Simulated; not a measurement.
# BSiP (triplet): PBE, r2SCAN, PBE0, B3LYP over vertical spin and charge gaps and displaced geometries, cc-pVDZ, part 2 of 3

Gaussian basis; cc-pVDZ, all electrons in the functionals. Earlier steps stand in the parts before.

**15. r2SCAN, displaced geometry v2**

in.yaml

```yaml
crystal:
  periodic: [false, false, false]
  atoms:
    - {symbol: B, position_ang: [0.084376, 0.005225, 1.904698]}
    - {symbol: Si, position_ang: [-0.080498, 0.013599, 0.054991]}
    - {symbol: P, position_ang: [-0.003878, -0.018825, -1.959689]}
basis:
  gaussian: {orbitals: cc-pVDZ}
magnetization: {spin_polarized: true, initial_magnetization: 2}
hamiltonian: {xc: {name: r2SCAN}}
output: {forces: true}
```

Command:

```bash
$ dft run in.yaml --threads 1 --pin off --events-out ev --progress --plain --max-ram 2393MiB
```

The program printed:

```text
Functional definition: r2SCAN
  name "r2SCAN"
  cite "Furness, Kaplan, Ning, Perdew & Sun, J. Phys. Chem. Lett. 11, 8208 (2020) doi:10.1021/acs.jpclett.0c02405"
  cite "Furness, Kaplan, Ning, Perdew & Sun, J. Phys. Chem. Lett. 11, 9248 (2020) doi:10.1021/acs.jpclett.0c03077"
  parent r2scan
  parameter k0 = 0.174
  parameter k1 = 0.065
  parameter a1 = 4.9479
  exchange = r2scan_x(k0 = k0, k1 = k1, a1 = a1)
  correlation = r2scan_c
510 factors; integrals over basis functions are off by at most 1.1e-3 eV
mean field evaluation 1: about -17834.0930 eV, gradient 8.9e0 eV
mean field evaluation 2: about -17829.8126 eV, gradient 2.4e1 eV
mean field evaluation 4: about -17834.7689 eV, gradient 4.6e0 eV
mean field evaluation 8: about -17834.9611 eV, gradient 2.9e-1 eV
mean field evaluation 16: about -17834.9789 eV, gradient 5.1e-3 eV
mean field evaluation 32: about -17834.9789 eV, gradient 1.2e-5 eV
mean field evaluation 64: about -17832.9215 eV, gradient 7.8e0 eV
mean field evaluation 96: about -17834.9756 eV, gradient 5.2e-3 eV
mean field evaluation 128: about -17834.9762 eV, gradient 1.6e-1 eV
mean field -17834.97890360 eV, -655.4233857244 hartree, gradient 3.9e-6 eV, S^2 2.283977; 10 other end points of the search recorded, 0 dependent functions left out
the calculation of the forces begins
reference -17834.97891292 eV, -655.4233860668 hartree; 18, 16 occupied and 32, 34 virtual orbitals, 510 factors
Total energy: -17834.97891292 eV, -655.4233860668 hartree
Atom 0 at     0.084376     0.005225     1.904698 Å, force     0.006010     0.003611     0.461983 eV/Å
Atom 1 at    -0.080498     0.013599     0.054991 Å, force     0.015061    -0.004100    -0.167007 eV/Å
Atom 2 at    -0.003878    -0.018825    -1.959689 Å, force    -0.021071     0.000489    -0.294976 eV/Å
Dipole moment:    -0.017331     0.005004     0.221034 e Å
```

Wall time 50 s (1 thread of Arm Neoverse V1, shared host).

From the report: ⟨S²⟩ of the determinant 2.284 (pure triplet: 2.00).

From charge 0, triplet: +0.2 kJ/mol.

**16. PBE0, charge 0, triplet**

in.yaml

```yaml
crystal:
  periodic: [false, false, false]
  atoms:
    - {symbol: B, position_ang: [0.000000, 0.000000, 1.909700]}
    - {symbol: Si, position_ang: [0.000000, 0.000000, 0.048400]}
    - {symbol: P, position_ang: [0.000000, 0.000000, -1.958100]}
basis:
  gaussian: {orbitals: cc-pVDZ}
magnetization: {spin_polarized: true, initial_magnetization: 2}
hamiltonian: {xc: {name: PBE0}}
output: {forces: true, orbitals: {seedname: orbitals}}
```

Same command.

The program printed:

```text
Functional definition: PBE0
  name "PBE0"
  cite "Adamo & Barone, J. Chem. Phys. 110, 6158 (1999) doi:10.1063/1.478522"
  cite "Perdew, Burke & Ernzerhof, Phys. Rev. Lett. 77, 3865 (1996) doi:10.1103/PhysRevLett.77.3865"
  parent pbe
  parameter a = 0.25
  parameter kappa = 0.804
  parameter beta = 0.06672455060314922
  exchange = (1 - a)*pbe_x(kappa = kappa, mu = beta*pi^2/3) + a*exact_x
  correlation = pbe_c(beta = beta)
510 factors; integrals over basis functions are off by at most 1.1e-3 eV
mean field evaluation 1: about -17827.6424 eV, gradient 9.5e0 eV
mean field evaluation 2: about -17819.3741 eV, gradient 3.3e1 eV
mean field evaluation 4: about -17828.5955 eV, gradient 3.3e0 eV
mean field evaluation 8: about -17828.7984 eV, gradient 2.2e-1 eV
mean field evaluation 16: about -17828.8425 eV, gradient 6.4e-2 eV
mean field evaluation 32: about -17828.7602 eV, gradient 2.6e-1 eV
mean field evaluation 64: about -17828.2018 eV, gradient 4.3e0 eV
mean field evaluation 96: about -17827.7285 eV, gradient 4.4e0 eV
mean field -17828.84286122 eV, -655.1978903261 hartree, gradient 2.4e-5 eV, S^2 2.306621; 10 other end points of the search recorded, 0 dependent functions left out
the calculation of the forces begins
reference -17828.84288305 eV, -655.1978911284 hartree; 18, 16 occupied and 32, 34 virtual orbitals, 510 factors
Total energy: -17828.84288305 eV, -655.1978911284 hartree
Atom 0 at     0.000000     0.000000     1.909700 Å, force    -0.000000     0.000000     0.248641 eV/Å
Atom 1 at     0.000000     0.000000     0.048400 Å, force     0.000000     0.000000     0.071241 eV/Å
Atom 2 at     0.000000     0.000000    -1.958100 Å, force    -0.000000    -0.000000    -0.319881 eV/Å
Dipole moment:    -0.000000     0.000000     0.226625 e Å
```

Run time: 13 s. Hardware: 1 thread of Arm Neoverse V1, shared host.

From the report: ⟨S²⟩ of the determinant 2.307 (pure triplet: 2.00).

Orbitals, density, ELF and potential are computed afterwards from the orbital file.

Frontier orbitals at PBE0/cc-pVDZ (alpha spin), with the share of their density that lies nearest to each atom:

| orbital | energy (eV) | lies on |
| --- | --- | --- |
| HOMO-1 | -7.41 | Si2 50 %; B1 28 %; P3 22 % |
| HOMO | -6.26 | P3 49 %; B1 42 %; Si2 9 % |
| LUMO | -4.31 | P3 52 %; B1 39 %; Si2 9 % |

ELF in a plane through or near 3 of the atoms.

Values, 10 rows by 14 columns:
```
0.00 0.00 0.00 0.01 0.02 0.04 0.08 0.08 0.04 0.01 0.00 0.00 0.00 0.00
0.00 0.01 0.07 0.18 0.19 0.23 0.39 0.39 0.19 0.09 0.06 0.03 0.01 0.00
0.00 0.06 0.28 0.50 0.46 0.40 0.62 0.59 0.38 0.23 0.19 0.18 0.06 0.00
0.00 0.27 0.71 0.84 0.68 0.67 0.72 0.51 0.73 0.56 0.48 0.64 0.35 0.01
0.01 0.50 0.90 0.41 0.34 0.65 0.18 0.57 0.71 0.52 0.12 0.89 0.67 0.05
0.02 0.54 0.92 0.24 0.81 0.52 0.36 0.80 0.65 0.26 0.13 0.92 0.72 0.06
0.01 0.40 0.83 0.76 0.26 0.72 0.43 0.14 0.78 0.66 0.43 0.81 0.53 0.03
0.00 0.15 0.50 0.72 0.64 0.55 0.72 0.66 0.57 0.38 0.33 0.39 0.16 0.00
0.00 0.03 0.19 0.37 0.36 0.34 0.55 0.53 0.31 0.17 0.14 0.11 0.03 0.00
0.00 0.00 0.01 0.06 0.08 0.13 0.22 0.23 0.10 0.04 0.02 0.01 0.00 0.00
```
The map spans 9.1 Å across and 5.2 Å up, centred on the molecule. Atoms in the plane (x, y in Å): B1 (1.9, 0.0), Si2 (0.0, 0.0), P3 (-2.0, 0.0).

log10 of the density (e/Å³) in the same plane.

Values, 10 rows by 14 columns:
```
-4.0 -3.9 -3.3 -2.9 -2.7 -2.6 -2.5 -2.5 -2.6 -2.8 -3.0 -3.4 -3.8 -4.0
-4.0 -3.0 -2.4 -2.0 -1.8 -1.8 -1.8 -1.8 -1.9 -2.1 -2.2 -2.6 -3.0 -3.8
-3.6 -2.5 -1.9 -1.4 -1.2 -1.3 -1.2 -1.2 -1.4 -1.5 -1.6 -2.0 -2.5 -3.3
-3.1 -2.0 -1.3 -0.6 -0.4 -0.6 -0.6 -0.6 -0.7 -0.7 -0.8 -1.3 -2.0 -2.9
-2.8 -1.7 -0.8  0.0  0.9 -0.1  0.1  0.9 -0.2 -0.1 -0.2 -0.8 -1.6 -2.6
-2.8 -1.7 -0.8  0.3  1.8 -0.1  0.6  1.7 -0.1  0.1  0.3 -0.7 -1.5 -2.6
-2.9 -1.8 -1.0 -0.3 -0.1 -0.3 -0.3 -0.2 -0.4 -0.4 -0.5 -1.0 -1.7 -2.7
-3.3 -2.2 -1.6 -0.9 -0.8 -0.9 -0.9 -0.9 -1.0 -1.1 -1.2 -1.7 -2.2 -3.1
-3.8 -2.7 -2.1 -1.6 -1.4 -1.4 -1.4 -1.4 -1.6 -1.7 -1.8 -2.2 -2.7 -3.5
-4.0 -3.5 -2.9 -2.4 -2.2 -2.2 -2.1 -2.2 -2.3 -2.4 -2.6 -3.0 -3.4 -4.0
```
The map spans 9.1 Å across and 5.2 Å up, centred on the molecule. Atoms in the plane (x, y in Å): B1 (1.9, 0.0), Si2 (0.0, 0.0), P3 (-2.0, 0.0).

On the surface of density 0.002 e/bohr³ the electrostatic potential runs from -0.47 V near P3 to 1.18 V near B1.

The spin density lies nearest to B1 64 %; P3 19 % (both signs); Si2 17 %.

**17. PBE0, charge 0, singlet**

in.yaml: that of step 16 with these lines changed.

```diff
@@ -8,4 +8,4 @@
   gaussian: {orbitals: cc-pVDZ}
-magnetization: {spin_polarized: true, initial_magnetization: 2}
+magnetization: {spin_polarized: true, initial_magnetization: 0}
 hamiltonian: {xc: {name: PBE0}}
-output: {forces: true, orbitals: {seedname: orbitals}}
+output: {orbitals: {seedname: orbitals}}
```

Launched as before.

The program printed, shortened:

```text
Functional definition: PBE0
  name "PBE0"
  cite "Adamo & Barone, J. Chem. Phys. 110, 6158 (1999) doi:10.1063/1.478522"
  cite "Perdew, Burke & Ernzerhof, Phys. Rev. Lett. 77, 3865 (1996) doi:10.1103/PhysRevLett.77.3865"
  parent pbe
[...]
510 factors; integrals over basis functions are off by at most 1.1e-3 eV
[...]
mean field -17828.84759270 eV, -655.1980642046 hartree, gradient 6.0e-6 eV, S^2 0.750044; 10 other end points of the search recorded, 0 dependent functions left out
reference -17828.84761317 eV, -655.1980649572 hartree; 17, 17 occupied and 33, 33 virtual orbitals, 510 factors
Total energy: -17828.84761317 eV, -655.1980649572 hartree
```

Wall time 8 s (1 thread of Arm Neoverse V1, shared host).

From the report: ⟨S²⟩ of the determinant 0.750 (pure singlet: 0.00). The determinant of PBE0 (⟨S²⟩ 0.75) is far from a pure spin state, so its energy mixes those of several spin states; that is harmless only where they are near-degenerate.

From charge 0, triplet: -0.5 kJ/mol.

**18. PBE0, charge 0, quintet**

in.yaml: that of step 17 with these lines changed.

```diff
@@ -8,3 +8,3 @@
   gaussian: {orbitals: cc-pVDZ}
-magnetization: {spin_polarized: true, initial_magnetization: 0}
+magnetization: {spin_polarized: true, initial_magnetization: 4}
 hamiltonian: {xc: {name: PBE0}}
```

The command is unchanged.

The program printed, shortened:

```text
Functional definition: PBE0
  name "PBE0"
  cite "Adamo & Barone, J. Chem. Phys. 110, 6158 (1999) doi:10.1063/1.478522"
  cite "Perdew, Burke & Ernzerhof, Phys. Rev. Lett. 77, 3865 (1996) doi:10.1103/PhysRevLett.77.3865"
  parent pbe
[...]
510 factors; integrals over basis functions are off by at most 1.1e-3 eV
[...]
mean field -17828.13866566 eV, -655.1720116165 hartree, gradient 6.4e-5 eV, S^2 6.019511; 0 other end points of the search recorded, 0 dependent functions left out
reference -17828.13868805 eV, -655.1720124393 hartree; 19, 15 occupied and 31, 35 virtual orbitals, 510 factors
Total energy: -17828.13868805 eV, -655.1720124393 hartree
```

It took 1.9 s on 1 thread of Arm Neoverse V1, shared host.

From the report: ⟨S²⟩ of the determinant 6.020 (pure quintet: 6.00).

From charge 0, triplet: +67.9 kJ/mol.

**19. PBE0, charge 1, doublet**

in.yaml: that of step 18 with these lines changed.

```diff
@@ -8,4 +8,5 @@
   gaussian: {orbitals: cc-pVDZ}
-magnetization: {spin_polarized: true, initial_magnetization: 4}
+total_charge: 1
+magnetization: {spin_polarized: true, initial_magnetization: 1}
 hamiltonian: {xc: {name: PBE0}}
-output: {orbitals: {seedname: orbitals}}
+output: {forces: true, orbitals: {seedname: orbitals}}
```

The command is unchanged.

The program printed:

```text
Functional definition: PBE0
  name "PBE0"
  cite "Adamo & Barone, J. Chem. Phys. 110, 6158 (1999) doi:10.1063/1.478522"
  cite "Perdew, Burke & Ernzerhof, Phys. Rev. Lett. 77, 3865 (1996) doi:10.1103/PhysRevLett.77.3865"
  parent pbe
  parameter a = 0.25
  parameter kappa = 0.804
  parameter beta = 0.06672455060314922
  exchange = (1 - a)*pbe_x(kappa = kappa, mu = beta*pi^2/3) + a*exact_x
  correlation = pbe_c(beta = beta)
510 factors; integrals over basis functions are off by at most 1.1e-3 eV
mean field evaluation 1: about -17815.5734 eV, gradient 2.2e1 eV
mean field evaluation 2: about -17717.8966 eV, gradient 9.8e1 eV
mean field evaluation 4: about -17819.8441 eV, gradient 6.3e0 eV
mean field evaluation 8: about -17820.2883 eV, gradient 7.5e-1 eV
mean field evaluation 16: about -17820.6183 eV, gradient 4.1e-3 eV
mean field evaluation 32: about -17820.6164 eV, gradient 3.3e-1 eV
mean field evaluation 64: about -17820.2695 eV, gradient 4.7e-6 eV
mean field evaluation 96: about -17818.6164 eV, gradient 5.4e0 eV
mean field evaluation 128: about -17819.8214 eV, gradient 4.3e0 eV
mean field -17820.61829995 eV, -654.8956432743 hartree, gradient 1.1e-5 eV, S^2 1.706813; 10 other end points of the search recorded, 0 dependent functions left out
the calculation of the forces begins
reference -17820.61832360 eV, -654.8956441434 hartree; 17, 16 occupied and 33, 34 virtual orbitals, 510 factors
Total energy: -17820.61832360 eV, -654.8956441434 hartree
Atom 0 at     0.000000     0.000000     1.909700 Å, force    -0.000000     0.000000     0.645039 eV/Å
Atom 1 at     0.000000     0.000000     0.048400 Å, force     0.000000    -0.000000     0.895201 eV/Å
Atom 2 at     0.000000     0.000000    -1.958100 Å, force    -0.000000    -0.000000    -1.540240 eV/Å
Dipole moment:    -0.000000     0.000000     0.627350 e Å
```

It took 12 s on 1 thread of Arm Neoverse V1, shared host.

From the report: ⟨S²⟩ of the determinant 1.707 (pure doublet: 0.75). The determinant of PBE0 (⟨S²⟩ 1.71) is far from a pure spin state, so its energy mixes those of several spin states; that is harmless only where they are near-degenerate.

From charge 0, triplet: +793.5 kJ/mol.

**20. PBE0, charge 1, quartet**

in.yaml: that of step 19 with these lines changed.

```diff
@@ -9,4 +9,4 @@
 total_charge: 1
-magnetization: {spin_polarized: true, initial_magnetization: 1}
+magnetization: {spin_polarized: true, initial_magnetization: 3}
 hamiltonian: {xc: {name: PBE0}}
-output: {forces: true, orbitals: {seedname: orbitals}}
+output: {orbitals: {seedname: orbitals}}
```

Launched as before.

The program printed, shortened:

```text
Functional definition: PBE0
  name "PBE0"
  cite "Adamo & Barone, J. Chem. Phys. 110, 6158 (1999) doi:10.1063/1.478522"
  cite "Perdew, Burke & Ernzerhof, Phys. Rev. Lett. 77, 3865 (1996) doi:10.1103/PhysRevLett.77.3865"
  parent pbe
[...]
510 factors; integrals over basis functions are off by at most 1.1e-3 eV
[...]
mean field -17819.88692272 eV, -654.8687656567 hartree, gradient 1.2e-5 eV, S^2 3.813667; 3 other end points of the search recorded, 0 dependent functions left out
reference -17819.88694634 eV, -654.8687665247 hartree; 18, 15 occupied and 32, 35 virtual orbitals, 510 factors
Total energy: -17819.88694634 eV, -654.8687665247 hartree
```

Wall time 3.6 s (1 thread of Arm Neoverse V1, shared host).

From the report: ⟨S²⟩ of the determinant 3.814 (pure quartet: 3.75).

From charge 0, triplet: +864.1 kJ/mol.

**21. PBE0, displaced geometry v1**

in.yaml

```yaml
crystal:
  periodic: [false, false, false]
  atoms:
    - {symbol: B, position_ang: [-0.015433, -0.009008, 1.931340]}
    - {symbol: Si, position_ang: [-0.016266, -0.025151, 0.058887]}
    - {symbol: P, position_ang: [0.031698, 0.034159, -1.990227]}
basis:
  gaussian: {orbitals: cc-pVDZ}
magnetization: {spin_polarized: true, initial_magnetization: 2}
hamiltonian: {xc: {name: PBE0}}
output: {forces: true, orbitals: {seedname: orbitals}}
```

The command is unchanged.

The program printed:

```text
Functional definition: PBE0
  name "PBE0"
  cite "Adamo & Barone, J. Chem. Phys. 110, 6158 (1999) doi:10.1063/1.478522"
  cite "Perdew, Burke & Ernzerhof, Phys. Rev. Lett. 77, 3865 (1996) doi:10.1103/PhysRevLett.77.3865"
  parent pbe
  parameter a = 0.25
  parameter kappa = 0.804
  parameter beta = 0.06672455060314922
  exchange = (1 - a)*pbe_x(kappa = kappa, mu = beta*pi^2/3) + a*exact_x
  correlation = pbe_c(beta = beta)
510 factors; integrals over basis functions are off by at most 1.1e-3 eV
mean field evaluation 1: about -17827.6942 eV, gradient 9.0e0 eV
mean field evaluation 2: about -17820.0560 eV, gradient 3.2e1 eV
mean field evaluation 4: about -17828.5743 eV, gradient 3.2e0 eV
mean field evaluation 8: about -17828.7732 eV, gradient 2.2e-1 eV
mean field evaluation 16: about -17828.8354 eV, gradient 1.9e-2 eV
mean field evaluation 32: about -17824.2069 eV, gradient 1.1e1 eV
mean field evaluation 64: about -17828.7457 eV, gradient 1.9e-1 eV
mean field evaluation 96: about -17828.8334 eV, gradient 2.4e-1 eV
mean field evaluation 128: about -17824.2069 eV, gradient 1.1e1 eV
mean field evaluation 160: about -17828.7424 eV, gradient 3.6e-1 eV
mean field evaluation 192: about -17827.7736 eV, gradient 1.1e0 eV
mean field -17828.83546446 eV, -655.1976185000 hartree, gradient 9.9e-12 eV, S^2 2.369828; 10 other end points of the search recorded, 0 dependent functions left out
the calculation of the forces begins
reference -17828.83548636 eV, -655.1976193051 hartree; 18, 16 occupied and 32, 34 virtual orbitals, 510 factors
Total energy: -17828.83548636 eV, -655.1976193051 hartree
Atom 0 at    -0.015433    -0.009008     1.931340 Å, force    -0.006885    -0.011467    -0.078656 eV/Å
Atom 1 at    -0.016266    -0.025151     0.058887 Å, force     0.028091     0.039807    -0.559873 eV/Å
Atom 2 at     0.031698     0.034159    -1.990227 Å, force    -0.021206    -0.028340     0.638528 eV/Å
Dipole moment:    -0.006356    -0.008335     0.211556 e Å
```

It took 49 s on 1 thread of Arm Neoverse V1, shared host.

From the report: ⟨S²⟩ of the determinant 2.370 (pure triplet: 2.00).

From charge 0, triplet: +0.7 kJ/mol.

**22. PBE0, displaced geometry v2**

in.yaml

```yaml
crystal:
  periodic: [false, false, false]
  atoms:
    - {symbol: B, position_ang: [0.084376, 0.005225, 1.904698]}
    - {symbol: Si, position_ang: [-0.080498, 0.013599, 0.054991]}
    - {symbol: P, position_ang: [-0.003878, -0.018825, -1.959689]}
basis:
  gaussian: {orbitals: cc-pVDZ}
magnetization: {spin_polarized: true, initial_magnetization: 2}
hamiltonian: {xc: {name: PBE0}}
output: {forces: true, orbitals: {seedname: orbitals}}
```

Launched as before.

The program printed:

```text
Functional definition: PBE0
  name "PBE0"
  cite "Adamo & Barone, J. Chem. Phys. 110, 6158 (1999) doi:10.1063/1.478522"
  cite "Perdew, Burke & Ernzerhof, Phys. Rev. Lett. 77, 3865 (1996) doi:10.1103/PhysRevLett.77.3865"
  parent pbe
  parameter a = 0.25
  parameter kappa = 0.804
  parameter beta = 0.06672455060314922
  exchange = (1 - a)*pbe_x(kappa = kappa, mu = beta*pi^2/3) + a*exact_x
  correlation = pbe_c(beta = beta)
510 factors; integrals over basis functions are off by at most 1.1e-3 eV
mean field evaluation 1: about -17827.6834 eV, gradient 9.2e0 eV
mean field evaluation 2: about -17820.5532 eV, gradient 3.1e1 eV
mean field evaluation 4: about -17828.5905 eV, gradient 3.2e0 eV
mean field evaluation 8: about -17828.7907 eV, gradient 2.2e-1 eV
mean field evaluation 16: about -17828.8382 eV, gradient 1.0e-1 eV
mean field evaluation 32: about -17826.8929 eV, gradient 6.9e0 eV
mean field evaluation 64: about -17828.7212 eV, gradient 9.0e-1 eV
mean field evaluation 96: about -17828.8253 eV, gradient 6.9e-1 eV
mean field evaluation 128: about -17828.7576 eV, gradient 4.0e-1 eV
mean field -17828.83919497 eV, -655.1977555941 hartree, gradient 2.1e-9 eV, S^2 2.321168; 10 other end points of the search recorded, 0 dependent functions left out
the calculation of the forces begins
reference -17828.83921698 eV, -655.1977564028 hartree; 18, 16 occupied and 32, 34 virtual orbitals, 510 factors
Total energy: -17828.83921698 eV, -655.1977564028 hartree
Atom 0 at     0.084376     0.005225     1.904698 Å, force    -0.009569     0.004678     0.314928 eV/Å
Atom 1 at    -0.080498     0.013599     0.054991 Å, force     0.040061    -0.008561    -0.208026 eV/Å
Atom 2 at    -0.003878    -0.018825    -1.959689 Å, force    -0.030492     0.003883    -0.106902 eV/Å
Dipole moment:    -0.016338     0.004831     0.219807 e Å
```

Run time: 21 s. Hardware: 1 thread of Arm Neoverse V1, shared host.

From the report: ⟨S²⟩ of the determinant 2.321 (pure triplet: 2.00).

From charge 0, triplet: +0.4 kJ/mol.

**23. B3LYP, charge 0, triplet**

in.yaml

```yaml
crystal:
  periodic: [false, false, false]
  atoms:
    - {symbol: B, position_ang: [0.000000, 0.000000, 1.909700]}
    - {symbol: Si, position_ang: [0.000000, 0.000000, 0.048400]}
    - {symbol: P, position_ang: [0.000000, 0.000000, -1.958100]}
basis:
  gaussian: {orbitals: cc-pVDZ}
magnetization: {spin_polarized: true, initial_magnetization: 2}
hamiltonian: {xc: {name: B3LYP}}
```

Launched as before.

The program printed, shortened:

```text
Functional definition: B3LYP
  name "B3LYP"
  cite "Stephens, Devlin, Chabalowski & Frisch, J. Phys. Chem. 98, 11623 (1994) doi:10.1021/j100096a001"
  cite "Becke, Phys. Rev. A 38, 3098 (1988) doi:10.1103/PhysRevA.38.3098"
  cite "Lee, Yang & Parr, Phys. Rev. B 37, 785 (1988) doi:10.1103/PhysRevB.37.785"
  cite "Vosko, Wilk & Nusair, Can. J. Phys. 58, 1200 (1980) doi:10.1139/p80-159"
[...]
510 factors; integrals over basis functions are off by at most 1.1e-3 eV
[...]
mean field -17837.54299182 eV, -655.5176142286 hartree, gradient 2.2e-5 eV, S^2 2.111131; 5 other end points of the search recorded, 0 dependent functions left out
reference -17837.54319119 eV, -655.5176215553 hartree; 18, 16 occupied and 32, 34 virtual orbitals, 510 factors
Total energy: -17837.54319119 eV, -655.5176215553 hartree
```

It took 4.1 s on 1 thread of Arm Neoverse V1, shared host.

From the report: ⟨S²⟩ of the determinant 2.111 (pure triplet: 2.00).

**24. B3LYP, charge 0, singlet**

in.yaml: that of step 23 with these lines changed.

```diff
@@ -8,3 +8,3 @@
   gaussian: {orbitals: cc-pVDZ}
-magnetization: {spin_polarized: true, initial_magnetization: 2}
+magnetization: {spin_polarized: true, initial_magnetization: 0}
 hamiltonian: {xc: {name: B3LYP}}
```

Same command.

The program printed, shortened:

```text
Functional definition: B3LYP
  name "B3LYP"
  cite "Stephens, Devlin, Chabalowski & Frisch, J. Phys. Chem. 98, 11623 (1994) doi:10.1021/j100096a001"
  cite "Becke, Phys. Rev. A 38, 3098 (1988) doi:10.1103/PhysRevA.38.3098"
  cite "Lee, Yang & Parr, Phys. Rev. B 37, 785 (1988) doi:10.1103/PhysRevB.37.785"
  cite "Vosko, Wilk & Nusair, Can. J. Phys. 58, 1200 (1980) doi:10.1139/p80-159"
[...]
510 factors; integrals over basis functions are off by at most 1.1e-3 eV
[...]
mean field -17837.72659839 eV, -655.5243616453 hartree, gradient 3.5e-6 eV, S^2 0.534662; 7 other end points of the search recorded, 0 dependent functions left out
reference -17837.72679508 eV, -655.5243688738 hartree; 17, 17 occupied and 33, 33 virtual orbitals, 510 factors
Total energy: -17837.72679508 eV, -655.5243688738 hartree
```

It took 6.5 s on 1 thread of Arm Neoverse V1, shared host.

From the report: ⟨S²⟩ of the determinant 0.535 (pure singlet: 0.00). The determinant of B3LYP (⟨S²⟩ 0.53) is far from a pure spin state, so its energy mixes those of several spin states; that is harmless only where they are near-degenerate.

From charge 0, triplet: -17.7 kJ/mol.

(Continued in part 3 of 3.)
